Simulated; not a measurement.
# Al2H (quartet): one geometry, many settings at scale of all distances = 1.769

Aim: run Al2H (quartet) at one geometry under a spread of methods and options, and see what each costs and gives.

Computed with an electronic-structure code, Gaussian basis. Level: the settings change from run to run.

8 further runs of the same task are left out: 7 that didn't finish, 1 set aside as unsound or not needed.

## 1. The geometry

The geometry derives from a PBE0/def2-TZVP stationary point (not a proven minimum). All distances are scaled together.

3 atoms, charge 0, spin multiplicity 4.

Atoms are counted from 1 here; the program's logs count them from 0.

No contacts short enough for the rule that draws bonds.

## 2. CCSD on UHF/6-31G

Input file in.yaml:

```yaml
crystal:
  periodic: [false, false, false]
  atoms:
    - {symbol: Al, position_ang: [0.000000, 0.000000, 0.458271]}
    - {symbol: Al, position_ang: [0.000000, 0.000000, -3.717305]}
    - {symbol: H, position_ang: [0.000000, 0.000000, 3.259035]}
basis:
  gaussian: {orbitals: 6-31G}
magnetization: {spin_polarized: true, initial_magnetization: 3}
hamiltonian: {pseudopotentials: {relativity: none}}
correlation: {method: ccsd, electrons: all}
scf: {omitted_lower_state_checks: [cluster_reference]}
```

Command:

```bash
> dft run in.yaml --threads 1 --pin off --events-out ev --progress --plain --max-ram 2393MiB
```

Standard output, cut to the lines that bear on the results:

```text
Functional definition: HF
  name "HF"
  cite "Fock, Z. Phys. 61, 126 (1930) doi:10.1007/BF01340294"
  parent pbe
[...]
308 factors; integrals over basis functions are off by at most 2.3e-4 eV
[...]
mean field -13176.01665536 eV, -484.2096810596 hartree, gradient 2.6e-6 eV, S^2 3.755435; 18 other end points of the search recorded, 0 dependent functions left out
reference -13176.01665536 eV, -484.2096810596 hartree; 15, 12 occupied and 13, 16 virtual orbitals, 308 factors
second order -1.16094059 eV of doubles, -0.00000000 eV of singles
cycle   1  -1.54691721 eV  change   -3.9e-1 eV  update   8.2e-2
[...]
cycle  15  -1.86854931 eV  change   -2.5e-5 eV  update   1.5e-5
Total energy: -13177.88520467 eV, -484.2783489803 hartree
Checks for a lower state left out: cluster_reference
```

Run time: 0.84 s. Hardware: 1 thread of Intel Xeon 6975P-C, shared host.

From the report: ⟨S²⟩ of the determinant 3.755 (pure quartet: 3.75); correlation -1.8685 eV; T1 0.019; largest double amplitude 0.14.

## 3. CASSCF(3,4)/def2-SVP

Input file in.yaml:

```yaml
crystal:
  periodic: [false, false, false]
  atoms:
    - {symbol: Al, position_ang: [0.000000, 0.000000, 0.458271]}
    - {symbol: Al, position_ang: [0.000000, 0.000000, -3.717305]}
    - {symbol: H, position_ang: [0.000000, 0.000000, 3.259035]}
basis:
  gaussian: {orbitals: def2-SVP}
magnetization: {spin_polarized: false, initial_magnetization: 3}
correlation: {active_space: {window: {electrons: 3, orbitals: 4}, states: [{multiplicity: 4, weights: [0.5, 0.5, 1, 1]}], root: 2}}
accuracy: high
```

The command is unchanged.

Standard output, cut to the lines that bear on the results:

```text
Functional definition: HF
  name "HF"
  cite "Fock, Z. Phys. 61, 126 (1930) doi:10.1007/BF01340294"
  parent pbe
[...]
640 factors; integrals over basis functions are off by at most 3.6e-9 eV
[...]
mean field -13172.38697368 eV, -484.0762927180 hartree, gradient 1.4e-8 eV, S^2 3.750000; 17 other end points of the search recorded, 0 dependent functions left out
reference -13172.38697368 eV, -484.0762927180 hartree; 15, 12 occupied and 26, 29 virtual orbitals, 640 factors
state -13171.56634466 eV, -484.0461351581 hartree
state -13171.05058116 eV, -484.0271811988 hartree
state -13170.66659479 eV, -484.0130699602 hartree
state -13164.57382860 eV, -483.7891649324 hartree
an earlier search ended where averaged states of different weights were degenerate, so these states were given the mean of their weights and the orbitals were optimised with it; in the result, neighbours among these states lie up to 3.8e-1 eV apart
Total energy: -13170.66659479 eV, -484.0130699602 hartree
```

It took 2.7 s on 1 thread of Intel Xeon 6975P-C, shared host.

From the report: 4 determinants; active occupations (of the averaged states) 0.83, 0.75, 0.75, 0.67.

## 4. NEVPT4(SD)(7,6)/6-31G*

Input file in.yaml:

```yaml
crystal:
  periodic: [false, false, false]
  atoms:
    - {symbol: Al, position_ang: [0.000000, 0.000000, 0.458271]}
    - {symbol: Al, position_ang: [0.000000, 0.000000, -3.717305]}
    - {symbol: H, position_ang: [0.000000, 0.000000, 3.259035]}
basis:
  gaussian: {orbitals: "6-31G*"}
magnetization: {spin_polarized: false, initial_magnetization: 3}
correlation: {method: fic_nevpt4_sd, electrons: outside_noble_gas, active_space: {window: {electrons: 7, orbitals: 6}, states: [{multiplicity: 4, weights: [1, 1, 1, 0.5]}], root: 3}}
accuracy: high
```

The command is unchanged.

Standard output, cut to the lines that bear on the results:

```text
Functional definition: HF
  name "HF"
  cite "Fock, Z. Phys. 61, 126 (1930) doi:10.1007/BF01340294"
  parent pbe
[...]
661 factors; integrals over basis functions are off by at most 2.9e-9 eV
[...]
mean field -13176.04284025 eV, -484.2106433365 hartree, gradient 1.5e-8 eV, S^2 3.750000; 18 other end points of the search recorded, 0 dependent functions left out
reference -13176.04284025 eV, -484.2106433365 hartree; 15, 12 occupied and 25, 28 virtual orbitals, 661 factors
state -13176.28599872 eV, -484.2195792457 hartree
state -13176.28599872 eV, -484.2195792457 hartree
state -13174.18126189 eV, -484.1422315936 hartree
state -13173.95772969 eV, -484.1340169369 hartree
state -13176.28599872 eV, -484.2195792457 hartree; corrected -13178.47454106 eV, -484.3000066930 hartree
state -13176.28599872 eV, -484.2195792457 hartree; corrected -13178.47454106 eV, -484.3000066930 hartree
[...]
state -13173.15296801 eV, -484.1044424905 hartree
state -13176.08888008 eV, -484.2123352691 hartree; corrected -13178.39257045 eV, -484.2969943288 hartree
state -13176.07319110 eV, -484.2117587096 hartree; corrected -13178.47222684 eV, -484.2999216472 hartree
state -13174.59498554 eV, -484.1574356576 hartree; corrected -13178.53489850 eV, -484.3022247881 hartree
state -13173.15296801 eV, -484.1044424905 hartree; corrected -13175.25366561 eV, -484.1816417035 hartree
state -13176.08888008 eV, -484.2123352691 hartree; corrected -13178.39257045 eV, -484.2969943288 hartree
state -13176.07319110 eV, -484.2117587096 hartree; corrected -13178.47222684 eV, -484.2999216472 hartree
state -13174.59498554 eV, -484.1574356576 hartree; corrected -13178.53489850 eV, -484.3022247881 hartree
state -13173.15296801 eV, -484.1044424905 hartree; corrected -13175.25366561 eV, -484.1816417035 hartree
WARN: the results are in doubt because another end's mean lies 0.114 eV lower, and its corrected mean 0.607 eV higher
Total energy: -13175.25366561 eV, -484.1816417035 hartree
In doubt: another end's mean lies 0.114 eV lower, and its corrected mean 0.607 eV higher
```

Run time: 3.7 s. Hardware: 1 thread of Intel Xeon 6975P-C, shared host.

From the report: 32 determinants; active occupations (of the averaged states) 1.99, 1.83, 1.01, 0.73, 0.72, 0.72. The program marks this result as in doubt; its last lines say why.

## 5. MRCISD+Q(relaxed)(5,4)/6-31G

Input file in.yaml:

```yaml
crystal:
  periodic: [false, false, false]
  atoms:
    - {symbol: Al, position_ang: [0.000000, 0.000000, 0.458271]}
    - {symbol: Al, position_ang: [0.000000, 0.000000, -3.717305]}
    - {symbol: H, position_ang: [0.000000, 0.000000, 3.259035]}
basis:
  gaussian: {orbitals: 6-31G}
magnetization: {spin_polarized: false, initial_magnetization: 3}
correlation: {method: fic_mrcisd_q_relaxed, electrons: all, active_space: {window: {electrons: 5, orbitals: 4}, states: [{multiplicity: 4, weights: [0.5, 1]}]}}
```

Launched as before.

Standard output:

```text
Functional definition: HF
  name "HF"
  cite "Fock, Z. Phys. 61, 126 (1930) doi:10.1007/BF01340294"
  parent pbe
  exchange = exact_x
  correlation = 0
537 factors; integrals over basis functions are off by at most 5.5e-8 eV
mean field evaluation 1: about -13174.7457 eV, gradient 5.2e0 eV
mean field evaluation 2: about -13174.7470 eV, gradient 5.2e0 eV
mean field evaluation 4: about -13175.6596 eV, gradient 1.6e0 eV
mean field evaluation 8: about -13175.9906 eV, gradient 3.4e-1 eV
mean field evaluation 16: about -13175.9963 eV, gradient 1.5e-6 eV
mean field evaluation 32: about -13175.8330 eV, gradient 8.5e-4 eV
mean field evaluation 64: about -13175.9967 eV, gradient 5.4e-2 eV
mean field evaluation 96: about -13175.9541 eV, gradient 6.8e-1 eV
mean field evaluation 128: about -13175.9333 eV, gradient 1.8e0 eV
mean field evaluation 160: about -13175.8325 eV, gradient 1.4e-1 eV
mean field evaluation 192: about -13175.9963 eV, gradient 1.5e-6 eV
mean field -13175.99631865 eV, -484.2089336993 hartree, gradient 1.5e-6 eV, S^2 3.750000; 18 other end points of the search recorded, 0 dependent functions left out
[... 1 line left out ...]
state -13174.93141279 eV, -484.1697991308 hartree
state -13171.89534341 eV, -484.0582256391 hartree
contracted CI cycle   1: correlation 0.00000000 eV, 0.0000000000 hartree, residual 8.73e0 eV
contracted CI cycle   2: correlation -2.42579690 eV, -0.0891463919 hartree, residual 2.93e0 eV
contracted CI cycle   3: correlation -2.62181986 eV, -0.0963501027 hartree, residual 8.53e-1 eV
contracted CI cycle   4: correlation -2.63985576 eV, -0.0970129100 hartree, residual 3.07e-1 eV
contracted CI cycle   5: correlation -2.64316278 eV, -0.0971344405 hartree, residual 1.43e-1 eV
contracted CI cycle   6: correlation -2.64444893 eV, -0.0971817057 hartree, residual 1.29e-1 eV
contracted CI cycle   7: correlation -2.64517228 eV, -0.0972082883 hartree, residual 7.95e-2 eV
contracted CI cycle   8: correlation -2.64535126 eV, -0.0972148658 hartree, residual 3.55e-2 eV
contracted CI cycle   9: correlation -2.64539037 eV, -0.0972163031 hartree, residual 1.77e-2 eV
contracted CI cycle  10: correlation -2.64539899 eV, -0.0972166198 hartree, residual 7.61e-3 eV
contracted CI cycle  11: correlation -2.64540109 eV, -0.0972166969 hartree, residual 3.46e-3 eV
contracted CI cycle  12: correlation -2.64540136 eV, -0.0972167070 hartree, residual 1.35e-3 eV
state -13174.93141279 eV, -484.1697991308 hartree; corrected -13178.04731173 eV, -484.2843063049 hartree
contracted CI cycle   1: correlation 0.00000000 eV, 0.0000000000 hartree, residual 8.63e0 eV
contracted CI cycle   2: correlation -2.34781652 eV, -0.0862806659 hartree, residual 3.79e0 eV
contracted CI cycle   3: correlation -2.34226112 eV, -0.0860765086 hartree, residual 5.41e0 eV
contracted CI cycle   4: correlation -2.34556101 eV, -0.0861977773 hartree, residual 4.17e0 eV
contracted CI cycle   5: correlation -3.04621250 eV, -0.1119462446 hartree, residual 4.21e0 eV
contracted CI cycle   6: correlation -2.64056483 eV, -0.0970389675 hartree, residual 1.62e0 eV
contracted CI cycle   7: correlation -2.70165393 eV, -0.0992839506 hartree, residual 8.45e-1 eV
contracted CI cycle   8: correlation -2.83918996 eV, -0.1043383067 hartree, residual 2.88e0 eV
contracted CI cycle   9: correlation -2.71041142 eV, -0.0996057823 hartree, residual 7.03e-1 eV
contracted CI cycle  10: correlation -2.72434536 eV, -0.1001178454 hartree, residual 5.02e-1 eV
contracted CI cycle  11: correlation -2.72482286 eV, -0.1001353930 hartree, residual 3.67e-1 eV
contracted CI cycle  12: correlation -2.72478032 eV, -0.1001338298 hartree, residual 3.93e-1 eV
contracted CI cycle  13: correlation -2.72713375 eV, -0.1002203169 hartree, residual 1.99e-1 eV
contracted CI cycle  14: correlation -2.72596361 eV, -0.1001773148 hartree, residual 3.98e-1 eV
contracted CI cycle  15: correlation -2.72717760 eV, -0.1002219282 hartree, residual 2.67e-1 eV
contracted CI cycle  16: correlation -2.72845101 eV, -0.1002687254 hartree, residual 2.03e-1 eV
[... 318 lines left out ...]
contracted CI cycle 254: correlation -1.42717014 eV, -0.0524475353 hartree, residual 1.12e0 eV
contracted CI cycle 255: correlation -1.41675658 eV, -0.0520648440 hartree, residual 8.87e-1 eV
contracted CI cycle 256: correlation -1.42755017 eV, -0.0524615011 hartree, residual 1.02e0 eV
contracted CI cycle 257: correlation -1.42458196 eV, -0.0523524214 hartree, residual 9.59e-2 eV
contracted CI cycle 258: correlation -1.43823474 eV, -0.0528541518 hartree, residual 4.87e0 eV
contracted CI cycle 259: correlation -1.42457816 eV, -0.0523522816 hartree, residual 1.53e-1 eV
contracted CI cycle 260: correlation -1.42934667 eV, -0.0525275212 hartree, residual 1.16e0 eV
contracted CI cycle 261: correlation -1.42456645 eV, -0.0523518516 hartree, residual 1.23e-1 eV
contracted CI cycle 262: correlation -1.42556989 eV, -0.0523887272 hartree, residual 2.58e-1 eV
contracted CI cycle 263: correlation -1.42441436 eV, -0.0523462622 hartree, residual 1.46e-1 eV
contracted CI cycle 264: correlation -1.42593256 eV, -0.0524020552 hartree, residual 3.41e-1 eV
contracted CI cycle 265: correlation -1.40872646 eV, -0.0517697425 hartree, residual 2.33e0 eV
contracted CI cycle 266: correlation -1.42617293 eV, -0.0524108883 hartree, residual 2.48e-1 eV
contracted CI cycle 267: correlation -1.42610969 eV, -0.0524085644 hartree, residual 3.15e-1 eV
contracted CI cycle 268: correlation -1.42523823 eV, -0.0523765390 hartree, residual 1.81e-1 eV
contracted CI cycle 269: correlation -1.42619904 eV, -0.0524118480 hartree, residual 4.10e-1 eV
contracted CI cycle 270: correlation -1.42395825 eV, -0.0523295004 hartree, residual 1.89e-1 eV
contracted CI cycle 271: correlation -1.42702541 eV, -0.0524422165 hartree, residual 4.20e-1 eV
contracted CI cycle 272: correlation -1.42366955 eV, -0.0523188910 hartree, residual 2.39e-1 eV
contracted CI cycle 273: correlation -1.42575850 eV, -0.0523956586 hartree, residual 1.90e-1 eV
contracted CI cycle 274: correlation -1.42343005 eV, -0.0523100893 hartree, residual 2.80e-1 eV
contracted CI cycle 275: correlation -1.42572978 eV, -0.0523946029 hartree, residual 1.59e-1 eV
contracted CI cycle 276: correlation -1.42369397 eV, -0.0523197883 hartree, residual 2.72e-1 eV
contracted CI cycle 277: correlation -1.42543941 eV, -0.0523839322 hartree, residual 1.45e-1 eV
contracted CI cycle 278: correlation -1.42400300 eV, -0.0523311451 hartree, residual 1.65e-1 eV
contracted CI cycle 279: correlation -1.42625658 eV, -0.0524139627 hartree, residual 3.88e-1 eV
contracted CI cycle 280: correlation -1.42382706 eV, -0.0523246794 hartree, residual 1.54e-1 eV
contracted CI cycle 281: correlation -1.42518103 eV, -0.0523744369 hartree, residual 1.80e-1 eV
contracted CI cycle 282: correlation -1.42402183 eV, -0.0523318371 hartree, residual 1.62e-1 eV
contracted CI cycle 283: correlation -1.42476108 eV, -0.0523590039 hartree, residual 9.71e-2 eV
contracted CI cycle 284: correlation -1.42311290 eV, -0.0522984343 hartree, residual 5.09e-1 eV
contracted CI cycle 285: correlation -1.42483594 eV, -0.0523617551 hartree, residual 1.19e-1 eV
contracted CI cycle 286: correlation -1.42322639 eV, -0.0523026050 hartree, residual 3.08e-1 eV
contracted CI cycle 287: correlation -1.42520764 eV, -0.0523754148 hartree, residual 3.75e-1 eV
contracted CI cycle 288: correlation -1.42047052 eV, -0.0522013288 hartree, residual 1.07e0 eV
contracted CI cycle 289: correlation -1.42518874 eV, -0.0523747202 hartree, residual 3.15e-1 eV
contracted CI cycle 290: correlation -1.42497072 eV, -0.0523667080 hartree, residual 1.01e-1 eV
contracted CI cycle 291: correlation -1.42456659 eV, -0.0523518564 hartree, residual 1.74e-1 eV
contracted CI cycle 292: correlation -1.42490400 eV, -0.0523642561 hartree, residual 1.15e-1 eV
contracted CI cycle 293: correlation -1.42421042 eV, -0.0523387676 hartree, residual 1.47e-1 eV
contracted CI cycle 294: correlation -1.42483156 eV, -0.0523615941 hartree, residual 1.21e-1 eV
contracted CI cycle 295: correlation -1.42410426 eV, -0.0523348662 hartree, residual 1.82e-1 eV
contracted CI cycle 296: correlation -1.42489290 eV, -0.0523638484 hartree, residual 1.20e-1 eV
contracted CI cycle 297: correlation -1.42407008 eV, -0.0523336101 hartree, residual 1.65e-1 eV
contracted CI cycle 298: correlation -1.42481115 eV, -0.0523608439 hartree, residual 8.62e-2 eV
contracted CI cycle 299: correlation -1.42441242 eV, -0.0523461909 hartree, residual 1.24e-1 eV
contracted CI cycle 300: correlation -1.42472844 eV, -0.0523578046 hartree, residual 5.63e-2 eV
state -13170.66171775 eV, -484.0128907323 hartree; corrected -13172.77971798 eV, -484.0907258048 hartree
state -13174.93141279 eV, -484.1697991308 hartree; corrected -13178.04731173 eV, -484.2843063049 hartree
state -13171.89534341 eV, -484.0582256391 hartree; corrected -13175.71235581 eV, -484.1984982575 hartree
Total energy: -13176.49067445 eV, -484.2271009400 hartree
```

Wall time 7.5 s (1 thread of Intel Xeon 6975P-C, shared host).

From the report: 3 determinants; active occupations (of the averaged states) 1.67, 1.33, 1.00, 1.00.

## 6. CCSDT/6-31G

Input file in.yaml:

```yaml
crystal:
  periodic: [false, false, false]
  atoms:
    - {symbol: Al, position_ang: [0.000000, 0.000000, 0.458271]}
    - {symbol: Al, position_ang: [0.000000, 0.000000, -3.717305]}
    - {symbol: H, position_ang: [0.000000, 0.000000, 3.259035]}
basis:
  gaussian: {orbitals: 6-31G}
magnetization: {spin_polarized: true, initial_magnetization: 3}
hamiltonian: {xc: {name: r2SCAN}}
correlation: {method: ccsdt, electrons: valence, diis_vectors: 4}
```

Launched as before.

Standard output, cut to the lines that bear on the results:

```text
Functional definition: r2SCAN
  name "r2SCAN"
  cite "Furness, Kaplan, Ning, Perdew & Sun, J. Phys. Chem. Lett. 11, 8208 (2020) doi:10.1021/acs.jpclett.0c02405"
  cite "Furness, Kaplan, Ning, Perdew & Sun, J. Phys. Chem. Lett. 11, 9248 (2020) doi:10.1021/acs.jpclett.0c03077"
  parent r2scan
[...]
537 factors; integrals over basis functions are off by at most 5.5e-8 eV
[...]
mean field -13201.32266930 eV, -485.1396599188 hartree, gradient 1.5e-6 eV, S^2 3.753450; 15 other end points of the search recorded, 0 dependent functions left out
10 core orbitals not correlated: weight in the atoms' cores, before any rotation towards them, 1.000 or more for the frozen orbitals, at most 0.000 for the correlated occupied ones
reference -13175.24749327 eV, -484.1814148743 hartree; 5, 2 occupied and 13, 16 virtual orbitals, 537 factors
second order -1.31821660 eV of doubles, -0.21539746 eV of singles
cycle   1  -1.90053059 eV  change   -5.5e-1 eV  update   1.1e-1
[...]
cycle  31  -2.45707028 eV  change   -2.1e-7 eV  update   3.0e-7
WARN: these amplitudes may be one of several solutions (largest doubles amplitude 0.25, level shift 1.53 eV)
Total energy: -13177.70456355 eV, -484.2717105415 hartree
```

Run time: 13 s. Hardware: 1 thread of Intel Xeon 6975P-C, shared host.

From the report: ⟨S²⟩ of the determinant 3.753 (pure quartet: 3.75); correlation -2.4571 eV; T1 0.074; largest double amplitude 0.25. The orbitals are Kohn-Sham ones, so correlation energy and T1 don't compare with those on Hartree-Fock orbitals. The report flags that the cluster equations may have other roots.

## 7. MRCISD+Q(relaxed)(5,7)/6-31G

Input file in.yaml:

```yaml
crystal:
  periodic: [false, false, false]
  atoms:
    - {symbol: Al, position_ang: [0.000000, 0.000000, 0.458271]}
    - {symbol: Al, position_ang: [0.000000, 0.000000, -3.717305]}
    - {symbol: H, position_ang: [0.000000, 0.000000, 3.259035]}
basis:
  gaussian: {orbitals: 6-31G}
magnetization: {spin_polarized: false, initial_magnetization: 3}
correlation: {method: fic_mrcisd_q_relaxed, electrons: outside_noble_gas, active_space: {window: {electrons: 5, orbitals: 7}}}
```

Launched as before.

Standard output, cut to the lines that bear on the results:

```text
Functional definition: HF
  name "HF"
  cite "Fock, Z. Phys. 61, 126 (1930) doi:10.1007/BF01340294"
  parent pbe
[...]
308 factors; integrals over basis functions are off by at most 2.3e-4 eV
[...]
mean field -13175.99619992 eV, -484.2089293361 hartree, gradient 1.3e-6 eV, S^2 3.750000; 18 other end points of the search recorded, 0 dependent functions left out
reference -13175.99619992 eV, -484.2089293361 hartree; 15, 12 occupied and 13, 16 virtual orbitals, 308 factors
state -13176.72093683 eV, -484.2355629261 hartree
contracted CI cycle   1: correlation 0.00000000 eV, 0.0000000000 hartree, residual 4.17e0 eV
contracted CI cycle   2: correlation -0.90344869 eV, -0.0332011271 hartree, residual 1.13e0 eV
contracted CI cycle   3: correlation -0.96306710 eV, -0.0353920630 hartree, residual 5.10e-1 eV
[...]
contracted CI cycle   8: correlation -0.99515560 eV, -0.0365712937 hartree, residual 4.23e-2 eV
contracted CI cycle   9: correlation -0.99529145 eV, -0.0365762862 hartree, residual 2.88e-2 eV
contracted CI cycle  10: correlation -0.99534526 eV, -0.0365782635 hartree, residual 1.38e-2 eV
contracted CI cycle  11: correlation -0.99535555 eV, -0.0365786418 hartree, residual 6.57e-3 eV
contracted CI cycle  12: correlation -0.99535801 eV, -0.0365787323 hartree, residual 3.19e-3 eV
contracted CI cycle  13: correlation -0.99535865 eV, -0.0365787556 hartree, residual 1.64e-3 eV
contracted CI cycle  14: correlation -0.99535878 eV, -0.0365787604 hartree, residual 7.91e-4 eV
state -13176.70680798 eV, -484.2350437006 hartree; corrected -13177.77956600 eV, -484.2744668308 hartree
state -13176.72093683 eV, -484.2355629261 hartree; corrected -13177.78130904 eV, -484.2745308863 hartree
the orbitals are reached from a further start. From the first start the search ends at -13176.71907511 eV, -484.2354945092 hartree
Total energy: -13177.78130904 eV, -484.2745308863 hartree
```

Wall time 5.5 s (1 thread of Intel Xeon 6975P-C, shared host).

From the report: 121 determinants; active occupations 1.91, 1.00, 1.00, 1.00, 0.04, 0.04, 0.01.

(Continued in part 2 of 2.)
